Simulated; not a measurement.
ZrSe2:
```
CELL_PARAMETERS angstrom
      3.69371     0.00000     0.00000
     -1.84686     3.19885     0.00000
      0.00000     0.00000     5.94742
ATOMIC_POSITIONS crystal
  Zr 0.00000 0.00000 0.00000
  Se 0.33333 0.66667 0.26627
  Se 0.66667 0.33333 0.73373
```

Relaxed with LDA.

### Question
Decompose the optical modes at the zone centre into irreducible representations, and say which are infrared and Raman allowed.

### Answer
Point group -3m: Γ_opt = A1g + A2u + Eg + Eu. Infrared: A2u, Eu. Raman: A1g, Eg.

### Question
Assign frequencies (DFPT, plane-wave PAW LDA).

### Answer
Eu 122, Eg 146, A1g 195, A2u 253 cm⁻¹.

Space group P-3m1 (CdI2 type). The LDA relaxation kept the symmetry of its start. The run is not spin-polarised. A crystal of weakly bound layers computed without a dispersion correction: the cell and the soft elastic constants depend strongly on that. The measured gap is 1.18 eV (fundamental, indirect; temperature not stated; sources disagree; as given in Miłosz Rybak, Tomasz Woźniak, Magdalena Birowska et al., Nanomaterials (2022), arXiv:2210.12074), which this level misses. As this level gives no gap, phonon frequencies hold no LO–TO term and depend on the k-mesh and smearing (Fermi–Dirac, 0.1 eV here).

Potentials: the later of the program's two PAW sets.
